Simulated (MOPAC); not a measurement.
A run for MOPAC: PM3 on SiO, a point of a bond scan (R = 1.513 Å).

```
PM3 1SCF PRECISE CHARGE=0 THREADS=1
OSi

Si    -0.00000000 1    -0.00000000 1    -0.55023826 1
O      0.00000000 1     0.00000000 1     0.96291696 1
```

Program output:

```
*******************************************************************************
 **                                                                           **
 **                              MOPAC v23.2.5                                **
 **                                                                           **
 *******************************************************************************
 ** MOPAC's Digital Object Identifier: https://doi.org/10.5281/zenodo.6511958 **
 **                                                                           **
 ** Please cite the open-source release paper for use of this MOPAC version:  **
 ** J. E. Moussa and J. J. P. Stewart (2026)                                  **
 ** MOPAC: An open-source semiempirical molecular orbital program             **
 ** J. Open Source Softw., 11(119), 8025, https://doi.org/10.21105/joss.08025 **
 *******************************************************************************

                              PM3 CALCULATION RESULTS

 *******************************************************************************
 *  PM3        - The PM3 Hamiltonian to be used
 *
 *
 *
 *                 CHARGE ON SYSTEM = 0
 *
 *
 *
 *  PRECISE    - TIGHTER CRITERIA TO BE USED
 *  1SCF       - DO 1 SCF AND THEN STOP
 *  THREADS=1  - MULTI-THREADING NOT USED
 *  T=         - A TIME OF 172800.0 SECONDS REQUESTED
 *  DUMP=N     - RESTART FILE WRITTEN EVERY 7200.0 SECONDS REQUESTED
 *******************************************************************************
PM3 1SCF PRECISE CHARGE=0 THREADS=1
 OSi

   ATOM   CHEMICAL          X               Y               Z
  NUMBER   SYMBOL      (ANGSTROMS)     (ANGSTROMS)     (ANGSTROMS)

     1      Si         -0.00000000  *  -0.00000000  *  -0.55023826  *
     2       O          0.00000000  *   0.00000000  *   0.96291696  *



          CARTESIAN COORDINATES

    NO.       ATOM           X           Y           Z

     1        Si         -0.0000     -0.0000     -0.5502
     2         O          0.0000      0.0000      0.9629

  O: (PM3): J. J. P. STEWART, J. COMP. CHEM. 10, 209 (1989).
 Si: (PM3): J. J. P. STEWART, J. COMP. CHEM. 10, 209 (1989).

           Empirical Formula: O Si  =     2 atoms



      MOLECULAR POINT GROUP   :   C*v


      RHF CALCULATION, NO. OF DOUBLY OCCUPIED LEVELS = 5


 -------------------------------------------------------------------------------
 PM3 1SCF PRECISE CHARGE=0 THREADS=1
 OSi



     1SCF WAS SPECIFIED, SO BFGS WAS NOT USED
     SCF FIELD WAS ACHIEVED


                              PM3 CALCULATION
                                                       MOPAC v23.2.5 Linux




          FINAL HEAT OF FORMATION =        -25.01147 KCAL/MOL =    -104.64800 KJ/MOL


          COSMO AREA              =         80.54 SQUARE ANGSTROMS
          COSMO VOLUME            =         66.93 CUBIC ANGSTROMS

          IONIZATION POTENTIAL    =          9.021047 EV
          HOMO LUMO ENERGIES (EV) =         -9.021 -0.579
          NO. OF FILLED LEVELS    =          5
          MOLECULAR WEIGHT        =         44.0849         POINT GROUP:  C*v

          MOLECULAR DIMENSIONS (Angstroms)

            Atom       Atom       Distance
            O     2   Si     1     1.51316
            O     2   Si     1     0.00000
           Si     1    O     2     0.00000


          SCF CALCULATIONS        =          1





   ATOM   CHEMICAL          X               Y               Z
  NUMBER   SYMBOL      (ANGSTROMS)     (ANGSTROMS)     (ANGSTROMS)

     1      Si         -0.00000000  *  -0.00000000  *  -0.55023826  *
     2       O          0.00000000  *   0.00000000  *   0.96291696  *

                             CARTESIAN COORDINATES

   1   Si       -0.000000000    -0.000000000    -0.550238260
   2    O        0.000000000     0.000000000     0.962916960


           Empirical Formula: O Si  =     2 atoms



      MOLECULAR POINT GROUP   :   C*v


                  EIGENVALUES
 -33.27034 -14.05181 -11.88737 -11.88737  -9.02105  -0.57940  -0.57940   2.81716


              NET ATOMIC CHARGES AND DIPOLE CONTRIBUTIONS

  ATOM NO.   TYPE          CHARGE      No. of ELECS.   s-Pop       p-Pop
    1         Si           0.547614        3.4524     1.76842     1.68397
    2          O          -0.547614        6.5476     1.83652     4.71109
 DIPOLE           X         Y         Z       TOTAL
 POINT-CHG.     0.000     0.000    -3.980     3.980
 HYBRID        -0.000     0.000     3.018     3.018
 SUM           -0.000     0.000    -0.963     0.963


          ATOMIC ORBITAL ELECTRON POPULATIONS

     Atom    s        px        py        pz
    1 Si   1.76842   0.44891   0.44891   0.78614
    2  O   1.83652   1.55109   1.55109   1.60892

 **********************
 *                    *
 * JOB ENDED NORMALLY *
 *                    *
 **********************




 == MOPAC DONE ==
```

The run finished.

Cost: very roughly 0.010 core-seconds.
